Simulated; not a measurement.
# BH2− (triplet): from Hartree-Fock to the top rungs at distance B1–H2 = 1.209 Å, 6-31++G**, part 2 of 2

Gaussian basis; 6-31++G**, core rule «outside noble gas», up to 1 orbitals frozen. Earlier steps stand in the parts before.

**13. CASSCF and NEVPT2, 6 electrons in 6 orbitals**

Contents of in.yaml:

```yaml
crystal:
  periodic: [false, false, false]
  atoms:
    - {symbol: B, position_ang: [0.000000, -0.081894, 0.000000]}
    - {symbol: H, position_ang: [0.000000, 0.439190, -1.091073]}
    - {symbol: H, position_ang: [0.000000, 0.439190, 1.091073]}
basis:
  gaussian: {orbitals: "6-31++G**"}
total_charge: -1
magnetization: {spin_polarized: false, initial_magnetization: 2}
correlation: {method: sc_nevpt2, electrons: outside_noble_gas, active_space: {window: {electrons: 6, orbitals: 6}, shells: [{species: B, l: s, shell: 2}, {species: B, l: p, shell: 2}, {species: H, l: s, shell: 1}]}}
```

On the command line:

```console
$ dft run in.yaml --threads 1 --pin off --events-out ev --progress --plain --max-ram 2393MiB
```

The log of the run:

```text
Functional definition: HF
  name "HF"
  cite "Fock, Z. Phys. 61, 126 (1930) doi:10.1007/BF01340294"
  parent pbe
  exchange = exact_x
  correlation = 0
495 factors; integrals over basis functions are off by at most 1.9e-7 eV
mean field evaluation 1: about -697.8209 eV, gradient 1.6e1 eV
mean field evaluation 2: about -697.8328 eV, gradient 1.6e1 eV
mean field evaluation 4: about -700.2353 eV, gradient 1.9e0 eV
mean field evaluation 8: about -700.2976 eV, gradient 5.1e-3 eV
mean field -700.29765188 eV, -25.7354640279 hartree, gradient 2.7e-6 eV, S^2 2.000000; 0 other end points of the search recorded, 0 dependent functions left out
reference -700.29765188 eV, -25.7354640279 hartree; 5, 3 occupied and 26, 28 virtual orbitals, 495 factors
state -701.09017911 eV, -25.7645888661 hartree
state -701.09017911 eV, -25.7645888661 hartree; corrected -702.54191142 eV, -25.8179390445 hartree
Total energy: -702.54191142 eV, -25.8179390445 hartree
Checks for a lower state left out: starts, orbital_swaps
```

Run time: 0.24 s. Hardware: 1 thread of Arm Neoverse V2, shared host.

From the report: 104 determinants; active occupations 1.98, 1.98, 1.00, 1.00, 0.02, 0.02.

**14. Full CI**

Contents of in.yaml:

```yaml
crystal:
  periodic: [false, false, false]
  atoms:
    - {symbol: B, position_ang: [0.000000, -0.081894, 0.000000]}
    - {symbol: H, position_ang: [0.000000, 0.439190, -1.091073]}
    - {symbol: H, position_ang: [0.000000, 0.439190, 1.091073]}
basis:
  gaussian: {orbitals: "6-31++G**"}
total_charge: -1
magnetization: {spin_polarized: false, initial_magnetization: 2}
correlation: {method: fci, electrons: outside_noble_gas}
```

The command is unchanged.

The log of the run:

```text
Functional definition: HF
  name "HF"
  cite "Fock, Z. Phys. 61, 126 (1930) doi:10.1007/BF01340294"
  parent pbe
  exchange = exact_x
  correlation = 0
495 factors; integrals over basis functions are off by at most 1.9e-7 eV
mean field evaluation 1: about -697.8209 eV, gradient 1.6e1 eV
mean field evaluation 2: about -697.8328 eV, gradient 1.6e1 eV
mean field evaluation 4: about -700.2353 eV, gradient 1.9e0 eV
mean field evaluation 8: about -700.2976 eV, gradient 5.1e-3 eV
mean field -700.29765188 eV, -25.7354640279 hartree, gradient 2.7e-6 eV, S^2 2.000000; 0 other end points of the search recorded, 0 dependent functions left out
mean field evaluation 16: about -698.8654 eV, gradient 9.8e0 eV
1 core orbitals not correlated: weight in the atoms' cores, before any rotation towards them, 1.000 or more for the frozen orbitals, at most 0.000 for the correlated occupied ones
reference -700.29765188 eV, -25.7354640279 hartree; 4, 2 occupied and 26, 28 virtual orbitals, 495 factors
state -703.12172374 eV, -25.8392467545 hartree
Total energy: -703.12172374 eV, -25.8392467545 hartree
```

It took 25 s on 1 thread of Arm Neoverse V2, shared host; peak memory 0.47 GiB.

From the report: 4,070,784 determinants, symmetry B1.

**15. Natural occupations**

Natural occupations of the FCI state about the gap (report; correlated orbitals 1 to 10): 1.959, 1.955, 0.983, 0.981, 0.024, 0.021, 0.021, 0.017, 0.011, 0.010. The count of effectively unpaired electrons, Σ n²(2 − n)², is 2.02; a single determinant of this spin has 2.

**16. The ladder**

The yardstick is full CI for this spin, exact in this basis with these frozen cores. Rows without a time come out of other runs: HF, MP2 and CCSD of CCSD(T), CCSDT of CCSDT(Q), CASSCF and MRCISD of the multireference runs.

Differences are taken before rounding.

| method | energy from the lowest ROHF (meV) | from FCI (meV) | time |
| --- | --- | --- | --- |
| ROHF | 0.0 | +2824.1 |  |
| UHF | -60.1 | +2764.0 |  |
| RMP2 | -2252.3 | +571.8 |  |
| UMP2 | -2262.8 | +561.2 |  |
| CISD | -2673.2 | +150.9 | 0.57 s |
| RCCSD | -2745.5 | +78.6 |  |
| UCCSD | -2746.1 | +77.9 |  |
| RCCSD(T) | -2807.6 | +16.5 | 0.51 s |
| UCCSD(T) | -2807.9 | +16.1 | 0.51 s |
| BCCD(T) | -2807.6 | +16.5 | 0.66 s |
| RCCSDT | -2822.2 | +1.9 |  |
| UCCSDT | -2822.6 | +1.5 |  |
| RCCSDT(Q) | -2823.9 | +0.2 | 3.1 s |
| UCCSDT(Q) | -2824.4 | -0.3 | 2.9 s |
| CASSCF pair | -373.6 | +2450.5 |  |
| NEVPT2 pair | -2210.8 | +613.3 | 0.21 s |
| MRCISD pair | -2694.9 | +129.1 |  |
| MRCISD+Q pair | -2813.5 | +10.6 | 0.45 s |
| CASSCF valence | -792.5 | +2031.5 |  |
| NEVPT2 valence | -2244.3 | +579.8 | 0.24 s |
| MRCISD valence | -2725.7 | +98.4 |  |
| MRCISD+Q valence | -2809.4 | +14.7 | 0.6 s |
| MRCISD+Q(relaxed) valence | -2826.0 | -1.9 | 0.69 s |
| FCI | -2824.1 | 0 | 25 s |

Among the levels timed on like hardware and quicker than the yardstick, those that no quicker one beats, quickest first: NEVPT2 pair (0.21 s, +613.3 meV); NEVPT2 valence (0.24 s, +579.8 meV); MRCISD+Q pair (0.45 s, +10.6 meV); MRCISD+Q(relaxed) valence (0.69 s, -1.9 meV); UCCSDT(Q) (2.9 s, -0.3 meV); RCCSDT(Q) (3.1 s, +0.2 meV). Runs this short are mostly start-up, so their order is noise.

**17. Results**

This closing draws on all 2 parts.

| quantity | value |
| --- | --- |
| FCI from the ROHF energy | -2.8241 eV |
| RMP2 from FCI | +571.8 meV |
| UMP2 from FCI | +561.2 meV |
| RCCSD from FCI | +78.6 meV |
| RCCSD(T) from FCI | +16.5 meV |
| UCCSD(T) from FCI | +16.1 meV |
| RCCSDT(Q) from FCI | +0.2 meV |
| UCCSDT(Q) from FCI | -0.3 meV |
| NEVPT2 pair from FCI | +613.3 meV |
| MRCISD+Q pair from FCI | +10.6 meV |
| NEVPT2 valence from FCI | +579.8 meV |
| levels within 1 kcal/mol (43 meV) | RCCSD(T), UCCSD(T), BCCD(T), RCCSDT, UCCSDT, RCCSDT(Q), UCCSDT(Q), MRCISD+Q pair, MRCISD+Q valence, MRCISD+Q(relaxed) valence |
| T1 diagnostic | 0.024 |
| effectively unpaired electrons | 2.02 |

**Reading.** RCCSD(T) lands +16.5 meV from the yardstick (0.6 % of the correlation energy). One determinant dominates. Of the multireference levels listed MRCISD+Q(relaxed) valence comes nearest in total energy (-1.9 meV), which doesn't show that its space is the better one. These misses are within one basis, not against nature; the frozen cores of restricted and unrestricted runs differ, which can shift their rows.

Levels on UHF freeze UHF's core orbitals, full CI those of ROHF, so the U rows can settle a little off it for that reason alone.

With open shells the CI space here admits some triples and quadruples, so it is larger than plain CISD.
